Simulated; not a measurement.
# C₃H₅F₃: a spread of methods and bases

Aim: run C₃H₅F₃ under a spread of inputs, and see what each costs and gives.

Method: the settings change from run to run; program: unnamed code, Gaussian basis.

**1. The molecule**

An earlier PBE0-D4 in a triple-zeta def2 set relaxation fixed the geometry.

SMILES `FCC(F)CF`, 11 atoms, charge 0, spin multiplicity 1.

Atoms are counted from 1 here; the program's logs count them from 0.

Bond lengths: F1–C2 1.379 Å, C2–C3 1.506 Å, C2–H7 1.093 Å, C2–H8 1.095 Å, C3–F4 1.382 Å, C3–C5 1.506 Å, C3–H9 1.097 Å, C5–F6 1.377 Å, C5–H10 1.095 Å, C5–H11 1.092 Å. Angles: F1–C2–C3 111.1°, F1–C2–H7 108.3°, F1–C2–H8 108.2°, C3–C2–H7 109.7°, C3–C2–H8 110.0°, H7–C2–H8 109.5°, C2–C3–F4 109.7°, C2–C3–C5 112.7°, C2–C3–H9 108.4°, F4–C3–C5 109.2°, F4–C3–H9 107.3°, C5–C3–H9 109.3°, C3–C5–F6 109.9°, C3–C5–H10 110.1°, C3–C5–H11 110.2°, F6–C5–H10 108.4°, F6–C5–H11 108.7°, H10–C5–H11 109.5°.

**2. PBE0/def2-mTZVP**

Options: D3(BJ) dispersion.

Contents of in.yaml:

```yaml
crystal:
  periodic: [false, false, false]
  atoms:
    - {symbol: F, position_ang: [-0.589322, 1.408867, 1.227898]}
    - {symbol: C, position_ang: [0.589571, 0.912117, 0.711799]}
    - {symbol: C, position_ang: [0.382487, -0.449056, 0.102497]}
    - {symbol: F, position_ang: [0.217100, -1.387839, 1.102997]}
    - {symbol: C, position_ang: [-0.804446, -0.497448, -0.823546]}
    - {symbol: F, position_ang: [-0.789378, -1.669946, -1.544895]}
    - {symbol: H, position_ang: [1.318833, 0.845990, 1.523080]}
    - {symbol: H, position_ang: [0.951403, 1.611048, -0.049042]}
    - {symbol: H, position_ang: [1.288577, -0.720218, -0.453728]}
    - {symbol: H, position_ang: [-0.766773, 0.341030, -1.526253]}
    - {symbol: H, position_ang: [-1.732652, -0.451546, -0.250306]}
basis:
  gaussian: {orbitals: def2-mTZVP}
hamiltonian: {xc: {name: PBE0}, dispersion: d3bj}
output: {forces: true}
```

Run with:

```bash
$ dft run in.yaml --threads 4 --pin off --events-out ev --progress --plain --max-ram 10444MiB
```

What it wrote, shortened:

```text
Functional definition: PBE0
  name "PBE0"
  cite "Adamo & Barone, J. Chem. Phys. 110, 6158 (1999) doi:10.1063/1.478522"
  cite "Perdew, Burke & Ernzerhof, Phys. Rev. Lett. 77, 3865 (1996) doi:10.1103/PhysRevLett.77.3865"
  parent pbe
[...]
1150 factors; integrals over basis functions are off by at most 9.3e-4 eV
[...]
mean field -11335.54497265 eV, -416.5735942365 hartree, gradient 2.6e-5 eV, S^2 0.000000; 0 other end points of the search recorded, 0 dependent functions left out
[...]
reference -11335.54499809 eV, -416.5735951713 hartree; 25, 25 occupied and 104, 104 virtual orbitals, 1150 factors
Total energy: -11335.69721036 eV, -416.5791888693 hartree
Atom 0 at    -0.589322     1.408867     1.227898 Å, force    -0.131230     0.065931     0.055511 eV/Å
Atom 1 at     0.589571     0.912117     0.711799 Å, force     0.112775    -0.017745    -0.037689 eV/Å
Atom 2 at     0.382487    -0.449056     0.102497 Å, force     0.048129     0.050317    -0.084839 eV/Å
Atom 3 at     0.217100    -1.387839     1.102997 Å, force    -0.008957    -0.108795     0.117802 eV/Å
Atom 4 at    -0.804446    -0.497448    -0.823546 Å, force    -0.027672     0.122782     0.052421 eV/Å
Atom 5 at    -0.789378    -1.669946    -1.544895 Å, force     0.000240    -0.131123    -0.093454 eV/Å
Atom 6 at     1.318833     0.845990     1.523080 Å, force    -0.000527     0.003429    -0.027846 eV/Å
Atom 7 at     0.951403     1.611048    -0.049042 Å, force     0.012340    -0.009840     0.012787 eV/Å
Atom 8 at     1.288577    -0.720218    -0.453728 Å, force    -0.015807     0.014012    -0.000541 eV/Å
Atom 9 at    -0.766773     0.341030    -1.526253 Å, force    -0.007928    -0.003400     0.015950 eV/Å
Atom 10 at    -1.732652    -0.451546    -0.250306 Å, force     0.018639     0.014432    -0.010102 eV/Å
Dipole moment:     0.352913     0.443447    -0.200107 e Å
```

Run time: 1.6 s. Hardware: 4 threads of Arm Neoverse V2, shared host; peak memory 0.26 GiB.

Largest force 0.161 eV/Å, dipole 2.89 D.

**3. wPBEh/ANO-RCC-VTZP**

This run has atoms shaken by 0.08 Å.

Contents of in.yaml:

```yaml
crystal:
  periodic: [false, false, false]
  atoms:
    - {symbol: F, position_ang: [-0.478157, 1.408789, 1.107190]}
    - {symbol: C, position_ang: [0.668025, 0.918356, 0.657000]}
    - {symbol: C, position_ang: [0.362885, -0.293624, 0.032554]}
    - {symbol: F, position_ang: [0.291737, -1.448794, 1.032530]}
    - {symbol: C, position_ang: [-0.714220, -0.544117, -0.939247]}
    - {symbol: F, position_ang: [-0.869045, -1.765679, -1.471188]}
    - {symbol: H, position_ang: [1.270261, 1.067597, 1.513778]}
    - {symbol: H, position_ang: [0.859071, 1.586335, 0.130152]}
    - {symbol: H, position_ang: [1.229631, -0.804204, -0.438359]}
    - {symbol: H, position_ang: [-0.824412, 0.239570, -1.672843]}
    - {symbol: H, position_ang: [-1.802409, -0.554082, -0.329296]}
basis:
  gaussian: {orbitals: ANO-RCC-VTZP}
hamiltonian: {xc: {name: wPBEh}}
output: {forces: true}
```

The command is unchanged.

What it wrote, shortened:

```text
Functional definition: wPBEh
  name "wPBEh"
  cite "Heyd, Scuseria & Ernzerhof, J. Chem. Phys. 118, 8207 (2003) doi:10.1063/1.1564060"
  cite "Krukau, Vydrov, Izmaylov & Scuseria, J. Chem. Phys. 125, 224106 (2006) doi:10.1063/1.2404663"
  cite "Heyd & Scuseria, J. Chem. Phys. 120, 7274 (2004) doi:10.1063/1.1668634"
  cite "Ernzerhof & Perdew, J. Chem. Phys. 109, 3313 (1998) doi:10.1063/1.476928"
  cite "Perdew, Burke & Ernzerhof, Phys. Rev. Lett. 77, 3865 (1996) doi:10.1103/PhysRevLett.77.3865"
  parent pbe
[...]
1611 factors; their error is unknown
123 factors; integrals over basis functions are off by at most 8.6e-7 eV
[...]
mean field -11342.61379328 eV, -416.8333686032 hartree, gradient 6.1e-5 eV, S^2 0.000000; 0 other end points of the search recorded, 0 dependent functions left out
[...]
Atom 1 at     0.668025     0.918356     0.657000 Å, force    -3.022775    -6.589029     7.968921 eV/Å
Atom 2 at     0.362885    -0.293624     0.032554 Å, force     3.031575    -8.056972    -0.731814 eV/Å
Atom 3 at     0.291737    -1.448794     1.032530 Å, force    -0.710058     2.001043    -0.588612 eV/Å
Atom 4 at    -0.714220    -0.544117    -0.939247 Å, force    -6.163883     1.394505     3.010336 eV/Å
Atom 5 at    -0.869045    -1.765679    -1.471188 Å, force     1.794410    -1.073605    -0.892539 eV/Å
Atom 6 at     1.270261     1.067597     1.513778 Å, force     1.684185    -1.497650     0.688552 eV/Å
Atom 7 at     0.859071     1.586335     0.130152 Å, force     4.571403     9.888450    -9.745927 eV/Å
Atom 8 at     1.229631    -0.804204    -0.438359 Å, force     0.288615     1.201050    -0.249564 eV/Å
Atom 9 at    -0.824412     0.239570    -1.672843 Å, force     0.348613     0.196685    -0.512977 eV/Å
Atom 10 at    -1.802409    -0.554082    -0.329296 Å, force     2.735071     1.039373    -1.050668 eV/Å
Dipole moment:     0.350492     0.572896    -0.316316 e Å
```

Run time: 9.5 s. Hardware: 4 threads of Arm Neoverse V2, shared host; peak memory 1.1 GiB.

Largest force 14.617 eV/Å, dipole 3.57 D.

**4. wB97X/aug-cc-pVTZ**

Set apart from the defaults: atoms shaken by 0.03 Å.

Contents of in.yaml:

```yaml
crystal:
  periodic: [false, false, false]
  atoms:
    - {symbol: F, position_ang: [-0.562442, 1.439456, 1.238922]}
    - {symbol: C, position_ang: [0.599204, 0.873083, 0.700369]}
    - {symbol: C, position_ang: [0.410822, -0.421041, 0.133701]}
    - {symbol: F, position_ang: [0.273341, -1.347991, 1.102945]}
    - {symbol: C, position_ang: [-0.857460, -0.483161, -0.813761]}
    - {symbol: F, position_ang: [-0.808125, -1.635278, -1.480521]}
    - {symbol: H, position_ang: [1.316365, 0.808262, 1.514564]}
    - {symbol: H, position_ang: [0.989559, 1.639527, -0.053998]}
    - {symbol: H, position_ang: [1.274110, -0.741441, -0.413385]}
    - {symbol: H, position_ang: [-0.795348, 0.379522, -1.545481]}
    - {symbol: H, position_ang: [-1.732541, -0.428605, -0.291254]}
basis:
  gaussian: {orbitals: aug-cc-pVTZ}
hamiltonian: {xc: {name: wB97X}}
```

Same command.

What it wrote, shortened:

```text
Functional definition: wB97X
  name "wB97X"
  cite "Chai & Head-Gordon, J. Chem. Phys. 128, 084106 (2008) doi:10.1063/1.2834918"
  cite "Becke, J. Chem. Phys. 107, 8554 (1997) doi:10.1063/1.475007"
[...]
  # The coefficients of nought are those of the uniform gas.
[...]
      + exact_x_lr(omega)
[...]
      + integral(e_c_pw_opposite_spin*poly(b97_u_opposite, 1, cos1, cos2, cos3, cos4))
1529 factors; their error is unknown
513 factors; integrals over basis functions are off by at most 1.5e-5 eV
[...]
mean field -11344.31664235 eV, -416.8959471522 hartree, gradient 2.2e-5 eV, S^2 0.000000; 0 other end points of the search recorded, 0 dependent functions left out
reference -11344.31659743 eV, -416.8959455015 hartree; 25, 25 occupied and 366, 366 virtual orbitals, 1529 factors
Total energy: -11344.31659743 eV, -416.8959455015 hartree
```

It took 14 s on 4 threads of Arm Neoverse V2, shared host; peak memory 1.4 GiB.

**5. r2SCAN0/6-31G**

Set apart from the defaults: D3(BJ) with three-body dispersion, high accuracy.

Contents of in.yaml:

```yaml
crystal:
  periodic: [false, false, false]
  atoms:
    - {symbol: F, position_ang: [-0.589322, 1.408867, 1.227898]}
    - {symbol: C, position_ang: [0.589571, 0.912117, 0.711799]}
    - {symbol: C, position_ang: [0.382487, -0.449056, 0.102497]}
    - {symbol: F, position_ang: [0.217100, -1.387839, 1.102997]}
    - {symbol: C, position_ang: [-0.804446, -0.497448, -0.823546]}
    - {symbol: F, position_ang: [-0.789378, -1.669946, -1.544895]}
    - {symbol: H, position_ang: [1.318833, 0.845990, 1.523080]}
    - {symbol: H, position_ang: [0.951403, 1.611048, -0.049042]}
    - {symbol: H, position_ang: [1.288577, -0.720218, -0.453728]}
    - {symbol: H, position_ang: [-0.766773, 0.341030, -1.526253]}
    - {symbol: H, position_ang: [-1.732652, -0.451546, -0.250306]}
basis:
  gaussian: {orbitals: 6-31G}
hamiltonian: {xc: {name: r2SCAN0}, dispersion: d3bjatm}
accuracy: high
output: {forces: true}
```

The command is unchanged.

What it wrote, shortened:

```text
Functional definition: r2SCAN0
  name "r2SCAN0"
  cite "Bursch, Neugebauer, Ehlert & Grimme, J. Chem. Phys. 156, 134105 (2022) doi:10.1063/5.0086040"
  cite "Furness, Kaplan, Ning, Perdew & Sun, J. Phys. Chem. Lett. 11, 8208 (2020) doi:10.1021/acs.jpclett.0c02405"
  cite "Furness, Kaplan, Ning, Perdew & Sun, J. Phys. Chem. Lett. 11, 9248 (2020) doi:10.1021/acs.jpclett.0c03077"
  parent r2scan
[...]
1640 factors; integrals over basis functions are off by at most 4.0e-9 eV
[...]
mean field -11333.03298496 eV, -416.4812803914 hartree, gradient 6.9e-8 eV, S^2 0.000000; 0 other end points of the search recorded, 0 dependent functions left out
[...]
reference -11333.03298530 eV, -416.4812804040 hartree; 25, 25 occupied and 39, 39 virtual orbitals, 1640 factors
Total energy: -11333.08727834 eV, -416.4832756366 hartree
[...]
Atom 1 at     0.589571     0.912117     0.711799 Å, force     1.567609    -0.420780    -0.517262 eV/Å
Atom 2 at     0.382487    -0.449056     0.102497 Å, force     0.408695     0.995273    -1.256961 eV/Å
Atom 3 at     0.217100    -1.387839     1.102997 Å, force    -0.255341    -1.060714     1.186611 eV/Å
Atom 4 at    -0.804446    -0.497448    -0.823546 Å, force    -0.253539     1.498875     0.772668 eV/Å
Atom 5 at    -0.789378    -1.669946    -1.544895 Å, force     0.093202    -1.430061    -0.823572 eV/Å
Atom 6 at     1.318833     0.845990     1.523080 Å, force    -0.060823    -0.016959    -0.129477 eV/Å
Atom 7 at     0.951403     1.611048    -0.049042 Å, force    -0.010080    -0.107660     0.090576 eV/Å
Atom 8 at     1.288577    -0.720218    -0.453728 Å, force    -0.123563     0.037207     0.021465 eV/Å
Atom 9 at    -0.766773     0.341030    -1.526253 Å, force    -0.021187    -0.062813     0.123474 eV/Å
Atom 10 at    -1.732652    -0.451546    -0.250306 Å, force     0.157898     0.057388    -0.015070 eV/Å
Dipole moment:     0.394236     0.490874    -0.219383 e Å
```

It took 4.5 s on 4 threads of Arm Neoverse V2, shared host; peak memory 0.29 GiB.

Largest force 1.705 eV/Å, dipole 3.20 D.

**6. B97/ANO-RCC-VTZP**

This run has charge +1, multiplicity 2, restricted open-shell orbitals, atoms shaken by 0.15 Å, density fitting with cc-pVTZ-jkfit.

Contents of in.yaml:

```yaml
crystal:
  periodic: [false, false, false]
  atoms:
    - {symbol: F, position_ang: [-0.878350, 1.430136, 1.245575]}
    - {symbol: C, position_ang: [0.683519, 1.018145, 0.773111]}
    - {symbol: C, position_ang: [0.283312, -0.599293, -0.139071]}
    - {symbol: F, position_ang: [0.270885, -1.658483, 0.747732]}
    - {symbol: C, position_ang: [-1.139790, -0.506045, -0.564236]}
    - {symbol: F, position_ang: [-0.907595, -1.628684, -1.601586]}
    - {symbol: H, position_ang: [1.342501, 0.903737, 1.649323]}
    - {symbol: H, position_ang: [0.642432, 1.750953, 0.092064]}
    - {symbol: H, position_ang: [1.087124, -0.622467, -0.475380]}
    - {symbol: H, position_ang: [-0.655509, 0.556102, -1.784245]}
    - {symbol: H, position_ang: [-1.551914, -0.217329, -0.334777]}
basis:
  gaussian: {orbitals: ANO-RCC-VTZP, fitting: {mean_field: cc-pVTZ-jkfit}}
total_charge: 1
magnetization: {spin_polarized: false, initial_magnetization: 1}
hamiltonian: {xc: {name: B97}}
```

Same command.

What it wrote, shortened:

```text
Functional definition: B97
  name "B97"
  cite "Becke, J. Chem. Phys. 107, 8554 (1997) doi:10.1063/1.475007"
[...]
      + integral(e_c_pw_opposite_spin*poly(b97_u_opposite, cos0, cos1, cos2))
624 factors; integrals over basis functions are off by at most 4.3e-1 eV
[...]
mean field -11316.65059928 eV, -415.8792388224 hartree, gradient 2.2e-5 eV, S^2 0.750000; 5 other end points of the search recorded, 0 dependent functions left out
reference -11316.65064640 eV, -415.8792405538 hartree; 25, 24 occupied and 225, 226 virtual orbitals, 624 factors
Total energy: -11316.65064640 eV, -415.8792405538 hartree
Relativity: scalar
```

It took 28 s on 4 threads of Arm Neoverse V2, shared host; peak memory 0.81 GiB.

(Part 1 of 2 ends here.)
